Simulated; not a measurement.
Results of PBEsol-D3(BJ) (plane waves, PAW) for cubic ReO3.

Numerical settings: plane-wave cutoff 520 eV, 14×14×14 k mesh, Fermi–Dirac smearing 0.05 eV, no spin polarisation, scalar-relativistic PAW data made under PBE.

Energies at three volumes about the minimum:

```tsv
V (Å³/atom)	E − E_lowest (meV/atom)
12.806	4.46
13.068	0.00
13.329	4.14
```

Question: Fit a parabola by hand: where is the minimum, what lattice constant follows, and what is the bulk modulus?

Answer: Slopes: (0.00 − 4.46)/(13.068 − 12.806) = -17.023 and (4.14 − 0.00)/(13.329 − 13.068) = 15.862 meV/Å³. Curvature E″ = 2 × (15.862 − (-17.023))/(13.329 − 12.806) = 125.755 meV/Å⁶. From the middle of the first interval, the slope vanishes at V0 = 12.9370 − (-17.023)/125.755 = 13.072 Å³/atom. B = V0 E″ = 13.072 × 125.755 meV/Å³ × 0.1602 GPa per meV/Å³ = 263 GPa. With 4 atoms in the cube, a = (4 × 13.072)^(1/3) = 3.739 Å. The full Birch–Murnaghan fit to all volumes gives V0 = 13.068 Å³/atom and B0 = 263 GPa.

Measured, for comparison: lattice constant a 3.750 Å (12 K, zero-point motion not removed; as tabulated in Božin et al. (2012), arXiv:1206.7116).
